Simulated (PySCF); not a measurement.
# S2F2 (SMILES FSSF) at M06-2X/STO-6G

Aim: the vertical ionisation energy of S2F2 at M06-2X/STO-6G, from 2 runs. Input form: a Python script.

The calculation is run with PySCF 2.14.0.

17 further runs of the same task are left out: 5 that didn't finish, 12 set aside as unsound or not needed.

### Step 1. The system as given

The species is S2F2 (4 atoms), meant as a singlet with charge 0. SMILES: `FSSF`. Geometry: relaxed at GFN2-xTB.

Bond lengths: F1–S2 1.695 Å, S2–S3 1.921 Å, S3–F4 1.694 Å. Angles: F1–S2–S3 106.1°, S2–S3–F4 105.9°.

### Step 2. The energy at M06-2X/STO-6G

File job.py:

```python
from pyscf import gto, dft

mol = gto.Mole()
mol.atom = '''
F     -3.415378    -0.418933    -1.186483
S     -0.867668     1.522155    -1.178547
S      1.994757    -0.573589    -0.411582
F      2.288269    -0.529615     2.776612
'''
mol.charge = 0
mol.basis = 'sto-6g'
mol.verbose = 4
mol.max_memory = 1860
mol.unit = 'bohr'
mol.build()

calc0 = dft.RKS(mol)
calc0.xc = 'm06-2x'
calc0.conv_tol = 1e-10
calc0.grids.level = 5
calc0.kernel()
if not calc0.converged:
    calc0 = calc0.newton().run(calc0.mo_coeff, calc0.mo_occ)

etot = calc0.e_tot
print('E = %.10f Eh' % etot)
```

On the command line:

```bash
$ OMP_NUM_THREADS=1 python job.py
```

Standard output:

```text
PySCF version 2.14.0

[INPUT] num. atoms = 4
[INPUT] num. electrons = 50
[INPUT] charge = 0
[INPUT] spin (= nelec alpha-beta = 2S) = 0
[INPUT] symmetry False subgroup None
[INPUT] Mole.unit = bohr
[INPUT] Symbol           X                Y                Z      unit          X                Y                Z       unit  Magmom
[INPUT]  1 F     -1.807340204278  -0.221689796502  -0.627859764744 AA   -3.415378000000  -0.418933000000  -1.186483000000 Bohr   0.0
[INPUT]  2 S     -0.459150132245   0.805489737488  -0.623660214398 AA   -0.867668000000   1.522155000000  -1.178547000000 Bohr   0.0
[INPUT]  3 S      1.055579945723  -0.303530227234  -0.217799814825 AA    1.994757000000  -0.573589000000  -0.411582000000 Bohr   0.0
[INPUT]  4 F      1.210899807255  -0.280260188561   1.469319793967 AA    2.288269000000  -0.529615000000   2.776612000000 Bohr   0.0

nuclear repulsion = 224.83401661812
number of shells = 16
number of NR pGTOs = 168
number of NR cGTOs = 28
basis = sto-6g
ecp = {}

******** <class 'pyscf.dft.rks.RKS'> ********
method = RKS
initial guess = minao
damping factor = 0
level_shift factor = 0
DIIS = <class 'pyscf.scf.diis.CDIIS'>
diis_start_cycle = 1
diis_space = 8
diis_damp = 0
SCF conv_tol = 1e-10
SCF conv_tol_grad = None
SCF max_cycles = 50
direct_scf = True
direct_scf_tol = 1e-13
XC library pyscf.dft.libxc version 7.0.0
    S. Lehtola, C. Steigemann, M. J.T. Oliveira, and M. A.L. Marques.,  SoftwareX 7, 1–5 (2018)
XC functionals = m06-2x
    Y. Zhao and D. G. Truhlar.,  Theor. Chem. Acc. 120, 215 (2008)
    Y. Zhao and D. G. Truhlar.,  Theor. Chem. Acc. 120, 215 (2008)
radial grids:
    Treutler-Ahlrichs [JCP 102, 346 (1995); DOI:10.1063/1.469408] (M4) radial grids

becke partition: Becke, JCP 88, 2547 (1988); DOI:10.1063/1.454033
pruning grids: <function nwchem_prune>
grids dens level: 5
symmetrized grids: False
atomic radii adjust function: <function treutler_atomic_radii_adjust>
small_rho_cutoff = 0
Set gradient conv threshold to 1e-05
Initial guess from minao.
tot grids = 173856
init E= -992.075047427182
  HOMO = -0.306324286751093  LUMO = -0.0547514173486961  gap/eV = 6.84565
cycle= 1 E= -991.889081545724  delta_E= 0.186  |g|= 0.492  |ddm|= 3.09
  HOMO = -0.121581491611419  LUMO = 0.133640196243532  gap/eV = 6.94494
cycle= 2 E= -991.891652401936  delta_E= -0.00257  |g|= 0.583  |ddm|= 1.98
  HOMO = -0.202854667817284  LUMO = 0.177727576415383  gap/eV = 10.35617
cycle= 3 E= -992.030664583417  delta_E= -0.139  |g|= 0.0286  |ddm|= 0.942
  HOMO = -0.205131610438653  LUMO = 0.184111900349947  gap/eV = 10.59186
cycle= 4 E= -992.03126420297  delta_E= -0.0006  |g|= 0.00282  |ddm|= 0.09
  HOMO = -0.205108710273919  LUMO = 0.183405147336617  gap/eV = 10.57200
cycle= 5 E= -992.031275937416  delta_E= -1.17e-05  |g|= 0.000312  |ddm|= 0.016
  HOMO = -0.205143872121493  LUMO = 0.183317733465838  gap/eV = 10.57058
cycle= 6 E= -992.031276034333  delta_E= -9.69e-08  |g|= 0.000151  |ddm|= 0.00149
  HOMO = -0.205147430045261  LUMO = 0.18331393606419  gap/eV = 10.57057
cycle= 7 E= -992.031276046238  delta_E= -1.19e-08  |g|= 2.73e-05  |ddm|= 0.000321
  HOMO = -0.205148597620981  LUMO = 0.183316955472778  gap/eV = 10.57069
cycle= 8 E= -992.031276047136  delta_E= -8.98e-10  |g|= 6.49e-06  |ddm|= 0.000121
  HOMO = -0.205148602751978  LUMO = 0.183317911086059  gap/eV = 10.57071
cycle= 9 E= -992.031276047189  delta_E= -5.37e-11  |g|= 2.85e-06  |ddm|= 3.29e-05
  HOMO = -0.205148608740144  LUMO = 0.183317786168239  gap/eV = 10.57071
Extra cycle  E= -992.031276047196  delta_E= -6.37e-12  |g|= 1.71e-06  |ddm|= 1.15e-05
converged SCF energy = -992.031276047196
E = -992.0312760472 Eh
```

Run time: 6 s. Hardware: 1 thread of Intel Xeon 6975P-C (Granite Rapids), shared host; peak memory 0.24 GiB.

### Step 3. The doublet cation, same level

File calc.py:

```python
from pyscf import gto, dft

mol = gto.Mole()
mol.atom = '''
F     -3.415378    -0.418933    -1.186483
S     -0.867668     1.522155    -1.178547
S      1.994757    -0.573589    -0.411582
F      2.288269    -0.529615     2.776612
'''
mol.unit = 'bohr'
mol.verbose = 4
mol.charge = 1
mol.basis = 'sto-6g'
mol.spin = 1
mol.max_memory = 1860
mol.build()

mf = dft.UKS(mol)
mf.xc = 'm06-2x'
mf.conv_tol = 1e-10
mf.grids.level = 5
mf.kernel()
if not mf.converged:
    mf = mf.newton().run(mf.mo_coeff, mf.mo_occ)

e_tot = mf.e_tot
print('Final energy', e_tot)
```

On the command line:

```bash
$ OMP_NUM_THREADS=1 python calc.py
```

Standard output:

```text
PySCF version 2.14.0

[INPUT] num. atoms = 4
[INPUT] num. electrons = 49
[INPUT] charge = 1
[INPUT] spin (= nelec alpha-beta = 2S) = 1
[INPUT] symmetry False subgroup None
[INPUT] Mole.unit = bohr
[INPUT] Symbol           X                Y                Z      unit          X                Y                Z       unit  Magmom
[INPUT]  1 F     -1.807340204278  -0.221689796502  -0.627859764744 AA   -3.415378000000  -0.418933000000  -1.186483000000 Bohr   0.0
[INPUT]  2 S     -0.459150132245   0.805489737488  -0.623660214398 AA   -0.867668000000   1.522155000000  -1.178547000000 Bohr   0.0
[INPUT]  3 S      1.055579945723  -0.303530227234  -0.217799814825 AA    1.994757000000  -0.573589000000  -0.411582000000 Bohr   0.0
[INPUT]  4 F      1.210899807255  -0.280260188561   1.469319793967 AA    2.288269000000  -0.529615000000   2.776612000000 Bohr   0.0

nuclear repulsion = 224.83401661812
number of shells = 16
number of NR pGTOs = 168
number of NR cGTOs = 28
basis = sto-6g
ecp = {}

[... 35 lines left out ...]
WARN: HOMO -0.306324286751088 >= LUMO -0.306324286751087
[... 82 lines left out ...]
converged SCF energy = -991.748176876902  <S^2> = 0.77166688  2S+1 = 2.0215508
Final energy -991.7481768769015
```

Run time: 16 s. Hardware: 1 thread of Intel Xeon 6975P-C (Granite Rapids), shared host; peak memory 0.25 GiB.

### Step 4. Results

Level: M06-2X/STO-6G.

| quantity | value |
| --- | --- |
| singlet S2F2: total energy | -992.03128 Eh |
| singlet S2F2: dipole moment | 0.51 D |
| singlet S2F2: HOMO energy | -5.58 eV |
| singlet S2F2: LUMO energy | 4.99 eV |
| singlet S2F2: HOMO–LUMO gap | 10.57 eV |
| doublet cation: total energy | -991.74818 Eh |
| doublet cation: HOMO energy (highest over α and β) | -13.66 eV |
| doublet cation: LUMO energy (lowest over α and β) | -9.81 eV |
| doublet cation: ⟨S²⟩ | 0.772 |
| vertical ionisation energy (to the doublet cation) | 7.704 eV |

**Reading.** Removing an electron at fixed nuclei costs 7.70 eV (178 kcal/mol). −ε(HOMO) before ionisation, 5.58 eV, is 2.12 eV below this ionisation energy. In a minimal basis such a difference can be off by several eV, whatever the method. Mulliken charges (doublet cation) run from +0.00 on F4 to +0.50 on S3.
